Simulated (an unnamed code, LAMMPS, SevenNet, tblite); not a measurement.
2H MoS₂, lattice constant a

Reference value: 3.16 Å (measured, 300 K, no zero-point or thermal correction; as tabulated in arXiv:1605.07067).

```tsv
level (code)	value (Å)	difference (%)
REBO MoS.rebomos (LAMMPS)	3.166	+0.19
GFN1-xTB (tblite)	3.285	+3.96
SevenNet-0	3.190	+0.95
LDA (unnamed code)	3.122	-1.20
PBE (unnamed code)	3.185	+0.79
PBEsol (unnamed code)	3.141	-0.60
PBE-D3(BJ) (unnamed code)	3.149	-0.35
PBE-D4 (unnamed code)	3.154	-0.19
PBEsol-D3(BJ) (unnamed code)	3.109	-1.61
r²SCAN+rVV10 (unnamed code)	3.173	+0.41
HSE06 (unnamed code)	3.150	-0.32
PBE0-D4 (unnamed code)	3.122	-1.20
```

The reference is not for a static lattice or low temperature, so close values are not ranked against it. Off by more than 1.25 %, or 1.75 % on the side where a correction would as a rule narrow the miss (bounds picked here): GFN1-xTB (+3.96 %).

The measured value isn't corrected to a static lattice, so vibrations enter the comparison. The crystal itself was run without spin with LDA, PBE, PBEsol, PBE-D3(BJ), PBE-D4, PBEsol-D3(BJ), r²SCAN+rVV10, HSE06; a magnetic state was not tried in these runs. GFN1-xTB: the method was fitted mainly to molecules. GFN1-xTB: the run uses a supercell at the zone centre in place of a k mesh. SevenNet-0: it was trained on PBE and PBE+U data without a dispersion term, and its layers lie far apart as in PBE (c = 14.27 Å, PBE 14.80 Å). LDA: LDA has no dispersion term either, though it tends to give short spacings of layers, chains or molecules. PBE: for a layered or molecular solid the relaxed cell lies over 5 % above the published volume, where the minimum can be shallow. PBE, PBEsol, HSE06: the cell comes from a level without a dispersion term, which matters for the spacing of layers, chains or molecules. Cutoffs and k meshes differ between the levels. The unnamed code's density-functional and Hartree–Fock values are scalar-relativistic unless marked +SOC, with PAW data made under PBE.

Empirical potentials (REBO MoS.rebomos) are fitted to chosen data: where that held the value shown, agreement is built in, and what lay outside the fit can be far off. Machine-learned potentials (SevenNet-0) are trained on DFT data: a solid inside that data is no test of them.

Differences are worked out from the printed values.

The unnamed code is a quantum-chemistry and plane-wave program.
